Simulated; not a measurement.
# H2SO (triplet): one geometry, many settings at distance O1–H3 along a hydrogen transfer = 1.048 Å

What do other methods and options give for H2SO (triplet) at this geometry, and how long do they take?

Program: an electronic-structure code, Gaussian basis. Level of theory: the settings change from run to run. These are calculated values, not measurements.

5 further runs of the same task are left out: 5 that didn't finish.

### 1 What is computed

The geometry derives from fragments relaxed apart (PBE0/def2-TZVP) and kept rigid, so it is no stationary point. A hydrogen atom is moved between rigid fragments.

4 atoms, charge 0, spin multiplicity 3.

Atoms are counted from 1 here; the program's logs count them from 0.

Bond lengths: O1–H2 0.960 Å, O1–H3 1.048 Å. Angles: H2–O1–H3 105.1°.

As a file:

| atom | x (Å) | y (Å) | z (Å) |
| --- | --- | --- | --- |
| O1 | -0.9387 | -0.2316 | 0.0000 |
| H2 | -1.1880 | 0.6949 | 0.0000 |
| H3 | 0.1093 | -0.2316 | 0.0000 |
| S4 | 2.0173 | -0.2316 | 0.0000 |

### 2 CASSCF(4,4)/cc-pVDZ

in.yaml

```yaml
crystal:
  periodic: [false, false, false]
  atoms:
    - {symbol: O, position_ang: [-0.938673, -0.231644, 0.000000]}
    - {symbol: H, position_ang: [-1.187982, 0.694932, 0.000000]}
    - {symbol: H, position_ang: [0.109327, -0.231644, 0.000000]}
    - {symbol: S, position_ang: [2.017327, -0.231644, 0.000000]}
basis:
  gaussian: {orbitals: cc-pVDZ, fitting: {mean_field: def2-universal-jkfit}}
magnetization: {spin_polarized: false, initial_magnetization: 2}
correlation: {active_space: {window: {electrons: 4, orbitals: 4}}}
```

On the command line:

```console
> dft run in.yaml --threads 1 --pin off --events-out ev --progress --plain --max-ram 2393MiB
```

The log of the run:

```text
Functional definition: HF
  name "HF"
  cite "Fock, Z. Phys. 61, 126 (1930) doi:10.1007/BF01340294"
  parent pbe
  exchange = exact_x
  correlation = 0
241 factors; integrals over basis functions are off by at most 2.0e-1 eV
mean field evaluation 1: about -12881.7976 eV, gradient 3.5e1 eV
mean field evaluation 2: about -12874.4531 eV, gradient 5.4e1 eV
mean field evaluation 4: about -12884.3061 eV, gradient 8.9e0 eV
mean field evaluation 8: about -12884.5090 eV, gradient 2.2e-2 eV
mean field evaluation 16: about -12884.4445 eV, gradient 3.0e0 eV
mean field evaluation 32: about -12883.6714 eV, gradient 9.6e0 eV
mean field evaluation 64: about -12879.9194 eV, gradient 7.6e0 eV
mean field evaluation 96: about -12884.5067 eV, gradient 5.8e-1 eV
mean field -12884.50897205 eV, -473.4969712891 hartree, gradient 1.2e-6 eV, S^2 2.000000; 13 other end points of the search recorded, 0 dependent functions left out
reference -12884.50897205 eV, -473.4969712891 hartree; 14, 12 occupied and 28, 30 virtual orbitals, 241 factors
state -12885.08803409 eV, -473.5182514264 hartree
Total energy: -12885.08803409 eV, -473.5182514264 hartree
```

It took 1.3 s on 1 thread of Intel Xeon Platinum 8488C, shared host.

From the report: 36 determinants; active occupations 1.98, 1.00, 1.00, 0.02.

### 3 MP2 on ROHF/cc-pVDZ

Edit in.yaml of step 2 so:

```diff
@@ -8,4 +8,6 @@
 basis:
-  gaussian: {orbitals: cc-pVDZ, fitting: {mean_field: def2-universal-jkfit}}
+  gaussian: {orbitals: cc-pVDZ, fitting: {mean_field: def2-universal-jkfit}, point_charges: [{charge: 0.50, position_ang: [6.378, 0.865, 0.000]}]}
 magnetization: {spin_polarized: false, initial_magnetization: 2}
-correlation: {active_space: {window: {electrons: 4, orbitals: 4}}}
+correlation: {method: mp2, electrons: valence}
+accuracy: high
+scf: {lower_state_search: full}
```

Same command.

The log of the run (excerpt; [...] marks lines left out):

```text
Functional definition: HF
  name "HF"
  cite "Fock, Z. Phys. 61, 126 (1930) doi:10.1007/BF01340294"
  parent pbe
[...]
241 factors; integrals over basis functions are off by at most 2.0e-1 eV
[...]
mean field -12884.47297627 eV, -473.4956484685 hartree, gradient 1.5e-8 eV, S^2 2.000000; 17 other end points of the search recorded, 0 dependent functions left out
[...]
6 core orbitals not correlated: weight in the atoms' cores, before any rotation towards them, 1.000 or more for the frozen orbitals, at most 0.000 for the correlated occupied ones
reference -12884.47297627 eV, -473.4956484685 hartree; 8, 6 occupied and 28, 30 virtual orbitals, 241 factors
second order -8.05670805 eV of doubles, -0.08221216 eV of singles
Total energy: -12892.61189648 eV, -473.7947482696 hartree
```

It took 1.8 s on 1 thread of Intel Xeon Platinum 8488C, shared host.

### 4 HF/STO-3G

in.yaml

```yaml
crystal:
  periodic: [false, false, false]
  atoms:
    - {symbol: O, position_ang: [-0.938673, -0.231644, 0.000000]}
    - {symbol: H, position_ang: [-1.187982, 0.694932, 0.000000]}
    - {symbol: H, position_ang: [0.109327, -0.231644, 0.000000]}
    - {symbol: S, position_ang: [2.017327, -0.231644, 0.000000]}
basis:
  gaussian: {orbitals: STO-3G}
magnetization: {spin_polarized: true, initial_magnetization: 2}
hamiltonian: {xc: hf}
output: {orbitals: {seedname: orbitals}}
```

The command is unchanged.

The log of the run:

```text
Functional definition: HF
  name "HF"
  cite "Fock, Z. Phys. 61, 126 (1930) doi:10.1007/BF01340294"
  parent pbe
  exchange = exact_x
  correlation = 0
183 factors; integrals over basis functions are off by at most 1.5e-5 eV
mean field evaluation 1: about -12735.6872 eV, gradient 1.5e1 eV
mean field evaluation 2: about -12735.7269 eV, gradient 1.5e1 eV
mean field evaluation 4: about -12737.3464 eV, gradient 6.4e-1 eV
mean field evaluation 8: about -12737.3542 eV, gradient 2.7e-2 eV
mean field evaluation 16: about -12737.3542 eV, gradient 1.3e-5 eV
mean field evaluation 32: about -12737.1721 eV, gradient 2.5e-1 eV
mean field evaluation 64: about -12727.2118 eV, gradient 9.0e0 eV
mean field evaluation 96: about -12737.3531 eV, gradient 3.2e-2 eV
mean field -12737.35419539 eV, -468.0891329919 hartree, gradient 2.3e-6 eV, S^2 2.001564; 3 other end points of the search recorded, 0 dependent functions left out
reference -12737.35419539 eV, -468.0891329919 hartree; 14, 12 occupied and 2, 4 virtual orbitals, 183 factors
Total energy: -12737.35419539 eV, -468.0891329919 hartree
```

Run time: 0.12 s. Hardware: 1 thread of Intel Xeon Platinum 8488C, shared host.

From the report: ⟨S²⟩ of the determinant 2.002 (pure triplet: 2.00).

### 5 HF/cc-pVDZ

Edit in.yaml of step 4 so:

```diff
@@ -8,5 +8,6 @@
 basis:
-  gaussian: {orbitals: STO-3G}
+  gaussian: {orbitals: cc-pVDZ}
 magnetization: {spin_polarized: true, initial_magnetization: 2}
 hamiltonian: {xc: hf}
-output: {orbitals: {seedname: orbitals}}
+scf: {lower_state_search: off}
+output: {forces: true, orbitals: {seedname: orbitals}}
```

The command is unchanged.

The log of the run (excerpt; [...] marks lines left out):

```text
Functional definition: HF
  name "HF"
  cite "Fock, Z. Phys. 61, 126 (1930) doi:10.1007/BF01340294"
  parent pbe
[...]
408 factors; integrals over basis functions are off by at most 1.7e-3 eV
[...]
mean field -12884.63438818 eV, -473.5015802469 hartree, gradient 9.0e-6 eV, S^2 2.009304; 0 other end points of the search recorded, 0 dependent functions left out
[...]
reference -12884.63438818 eV, -473.5015802469 hartree; 14, 12 occupied and 28, 30 virtual orbitals, 408 factors
Total energy: -12884.63438818 eV, -473.5015802469 hartree
Atom 0 at    -0.938673    -0.231644     0.000000 Å, force     3.032712     0.550079    -0.000000 eV/Å
Atom 1 at    -1.187982     0.694932     0.000000 Å, force     0.275481    -0.693930    -0.000000 eV/Å
Atom 2 at     0.109327    -0.231644     0.000000 Å, force    -4.897186     0.179755     0.000000 eV/Å
Atom 3 at     2.017327    -0.231644     0.000000 Å, force     1.588992    -0.035904    -0.000000 eV/Å
Dipole moment:     0.472622     0.316215     0.000000 e Å
Checks for a lower state left out: stability, starts, cluster_reference, orbital_swaps, neighbouring_geometries, increment
```

Wall time 0.27 s (1 thread of Intel Xeon Platinum 8488C, shared host).

From the report: ⟨S²⟩ of the determinant 2.009 (pure triplet: 2.00).

### 6 MP2 on ROHF/cc-pVDZ

Edit in.yaml of step 5 so:

```diff
@@ -9,5 +9,3 @@
   gaussian: {orbitals: cc-pVDZ}
-magnetization: {spin_polarized: true, initial_magnetization: 2}
-hamiltonian: {xc: hf}
-scf: {lower_state_search: off}
-output: {forces: true, orbitals: {seedname: orbitals}}
+magnetization: {spin_polarized: false, initial_magnetization: 2}
+correlation: {method: mp2, electrons: all}
```

Launched as before.

The log of the run (excerpt; [...] marks lines left out):

```text
Functional definition: HF
  name "HF"
  cite "Fock, Z. Phys. 61, 126 (1930) doi:10.1007/BF01340294"
  parent pbe
[...]
408 factors; integrals over basis functions are off by at most 1.7e-3 eV
[...]
mean field -12884.51034638 eV, -473.4970217947 hartree, gradient 4.2e-6 eV, S^2 2.000000; 13 other end points of the search recorded, 0 dependent functions left out
[...]
reference -12884.51034638 eV, -473.4970217947 hartree; 14, 12 occupied and 28, 30 virtual orbitals, 408 factors
second order -8.28672223 eV of doubles, -0.08248607 eV of singles
Total energy: -12892.87955468 eV, -473.8045845269 hartree
```

Run time: 1.9 s. Hardware: 1 thread of Intel Xeon Platinum 8488C, shared host.

### 7 BCCD(T) on ROHF/cc-pVDZ

Edit in.yaml of step 6 so:

```diff
@@ -10,2 +10,3 @@
 magnetization: {spin_polarized: false, initial_magnetization: 2}
-correlation: {method: mp2, electrons: all}
+correlation: {method: bccd_t, electrons: valence}
+scf: {omitted_lower_state_checks: [cluster_reference]}
```

The command is unchanged.

The log of the run (excerpt; [...] marks lines left out):

```text
Functional definition: HF
  name "HF"
  cite "Fock, Z. Phys. 61, 126 (1930) doi:10.1007/BF01340294"
  parent pbe
[...]
408 factors; integrals over basis functions are off by at most 1.7e-3 eV
[...]
mean field -12884.51034638 eV, -473.4970217947 hartree, gradient 4.2e-6 eV, S^2 2.000000; 13 other end points of the search recorded, 0 dependent functions left out
6 core orbitals not correlated: weight in the atoms' cores, before any rotation towards them, 1.000 or more for the frozen orbitals, at most 0.000 for the correlated occupied ones
reference -12884.51034638 eV, -473.4970217947 hartree; 8, 6 occupied and 28, 30 virtual orbitals, 408 factors
second order -8.05658424 eV of doubles, -0.08203398 eV of singles
cycle   1  -8.62702043 eV  change   -4.9e-1 eV  update   5.3e-2
[...]
cycle  19  -8.84859867 eV  change   -2.6e-6 eV  update   3.4e-6
perturbative correction -0.14639910 eV, -0.0053800678 hartree
Total energy: -12893.50534415 eV, -473.8275818656 hartree
Checks for a lower state left out: cluster_reference
```

Run time: 2 s. Hardware: 1 thread of Intel Xeon Platinum 8488C, shared host.

From the report: correlation -8.9950 eV; largest double amplitude 0.05.

### 8 BCCD on ROHF/6-31G*

Edit in.yaml of step 7 so:

```diff
@@ -8,5 +8,5 @@
 basis:
-  gaussian: {orbitals: cc-pVDZ}
+  gaussian: {orbitals: "6-31G*"}
 magnetization: {spin_polarized: false, initial_magnetization: 2}
-correlation: {method: bccd_t, electrons: valence}
-scf: {omitted_lower_state_checks: [cluster_reference]}
+hamiltonian: {pseudopotentials: {relativity: scalar}}
+correlation: {method: bccd, electrons: all}
```

Launched as before.

The log of the run (excerpt; [...] marks lines left out):

```text
Functional definition: HF
  name "HF"
  cite "Fock, Z. Phys. 61, 126 (1930) doi:10.1007/BF01340294"
  parent pbe
[...]
355 factors; integrals over basis functions are off by at most 6.7e-4 eV
[...]
mean field -12911.04406448 eV, -474.4721179498 hartree, gradient 6.7e-6 eV, S^2 2.000000; 16 other end points of the search recorded, 0 dependent functions left out
[...]
determinant -12911.04406448 eV, -474.4721179498 hartree, with singles and doubles -12919.56854478 eV, -474.7853868225 hartree
determinant -12910.92236072 eV, -474.4676454188 hartree, with singles and doubles -12919.49323716 eV, -474.7826193187 hartree
determinant -12910.90172353 eV, -474.4668870162 hartree, with singles and doubles -12919.46829697 eV, -474.7817027836 hartree
determinant -12908.07734356 eV, -474.3630929668 hartree, with singles and doubles -12916.04135990 eV, -474.6557651689 hartree
determinant -12911.04406448 eV, -474.4721179498 hartree, with singles and doubles -12919.56852930 eV, -474.7853862537 hartree
determinant -12910.92236072 eV, -474.4676454188 hartree, with singles and doubles -12919.49275953 eV, -474.7826017659 hartree
determinant -12910.90172353 eV, -474.4668870162 hartree, with singles and doubles -12919.46784424 eV, -474.7816861460 hartree
reference -12911.04406448 eV, -474.4721179498 hartree; 14, 12 occupied and 24, 26 virtual orbitals, 355 factors
second order -7.79212498 eV of doubles, -0.08244398 eV of singles
cycle   1  -8.52122757 eV  change    3.2e-3 eV  update   3.0e-3
[...]
cycle   7  -8.52076314 eV  change   -1.4e-6 eV  update   3.1e-5
Total energy: -12919.56482762 eV, -474.7852502196 hartree
Relativity: scalar
```

Run time: 6 s. Hardware: 1 thread of Intel Xeon Platinum 8488C, shared host.

From the report: correlation -8.5208 eV; largest double amplitude 0.05.

### 9 CCSD(T) on UHF/cc-pVDZ

in.yaml

```yaml
crystal:
  periodic: [false, false, false]
  atoms:
    - {symbol: O, position_ang: [-0.938673, -0.231644, 0.000000]}
    - {symbol: H, position_ang: [-1.187982, 0.694932, 0.000000]}
    - {symbol: H, position_ang: [0.109327, -0.231644, 0.000000]}
    - {symbol: S, position_ang: [2.017327, -0.231644, 0.000000]}
basis:
  gaussian: {orbitals: cc-pVDZ, fitting: {mean_field: def2-universal-jkfit}}
magnetization: {spin_polarized: true, initial_magnetization: 2}
correlation: {method: ccsd_t, electrons: all}
```

Launched as before.

The log of the run (excerpt; [...] marks lines left out):

```text
Functional definition: HF
  name "HF"
  cite "Fock, Z. Phys. 61, 126 (1930) doi:10.1007/BF01340294"
  parent pbe
[...]
241 factors; integrals over basis functions are off by at most 2.0e-1 eV
[...]
mean field -12884.63300854 eV, -473.5015295459 hartree, gradient 3.9e-6 eV, S^2 2.009303; 15 other end points of the search recorded, 0 dependent functions left out
determinant -12884.63300854 eV, -473.5015295459 hartree, with singles and doubles -12893.57108959 eV, -473.8299979661 hartree
determinant -12884.51450245 eV, -473.4971745273 hartree, with singles and doubles -12893.50293869 eV, -473.8274934666 hartree
determinant -12884.49432294 eV, -473.4964329439 hartree, with singles and doubles -12893.47806537 eV, -473.8265793889 hartree
determinant -12881.78457158 eV, -473.3968514184 hartree, with singles and doubles -12890.14388055 eV, -473.7040503569 hartree
determinant -12884.63300854 eV, -473.5015295459 hartree, with singles and doubles -12893.57141064 eV, -473.8300097644 hartree
determinant -12884.51450245 eV, -473.4971745273 hartree, with singles and doubles -12893.50183149 eV, -473.8274527777 hartree
determinant -12884.49432294 eV, -473.4964329439 hartree, with singles and doubles -12893.47794882 eV, -473.8265751059 hartree
reference -12884.63300854 eV, -473.5015295459 hartree; 14, 12 occupied and 28, 30 virtual orbitals, 241 factors
second order -8.22065834 eV of doubles, -0.00000000 eV of singles
cycle   1  -8.93840511 eV  change   -3.0e-6 eV  update   2.4e-6
perturbative correction -0.14452041 eV, -0.0053110271 hartree
Total energy: -12893.71593406 eV, -473.8353209020 hartree
```

Wall time 13 s (1 thread of Intel Xeon Platinum 8488C, shared host).

From the report: ⟨S²⟩ of the determinant 2.009 (pure triplet: 2.00); correlation -9.0829 eV; T1 0.008; largest double amplitude 0.05.

### 10 The runs in one table

Where basis and cores are those of an earlier UCCSDT(Q)/cc-pVDZ run (-12893.5382 eV), and the state is the same kind, the miss against it is given.

| level | correlated | functions | energy (eV) | from UCCSDT(Q) (meV) | time |
| --- | --- | --- | --- | --- | --- |
| CASSCF(4,4)/cc-pVDZ |  | 42 | -12885.0880 | 8450.1 | 1.3 s |
| MP2 on ROHF/cc-pVDZ (beside a point charge) | valence | 42 | -12892.6119 |  | 1.8 s |
| HF/STO-3G |  | 16 | -12737.3542 |  | 0.12 s |
| HF/cc-pVDZ |  | 42 | -12884.6344 | 8903.8 | 0.27 s |
| MP2 on ROHF/cc-pVDZ | all | 42 | -12892.8796 |  | 1.9 s |
| BCCD(T) on ROHF/cc-pVDZ | valence | 42 | -12893.5053 | 32.8 | 2 s |
| BCCD on ROHF/6-31G* (relativity set) | all | 38 | -12919.5648 |  | 6 s |
| CCSD(T) on UHF/cc-pVDZ | all | 42 | -12893.7159 |  | 13 s |

### 11 Summary of results

```
quantity                         value
    runs                             8
quickest             HF/STO-3G, 0.12 s
 slowest  CCSD(T) on UHF/cc-pVDZ, 13 s
```

In words: Total energies in different bases, with other cores or another treatment of relativity can't be set against each other. CCSD(T) on UHF/cc-pVDZ took 108 times as long as HF/STO-3G; the jobs differ in more than the method. Hartree-Fock, CASSCF and CASCI lack dynamic correlation by design.
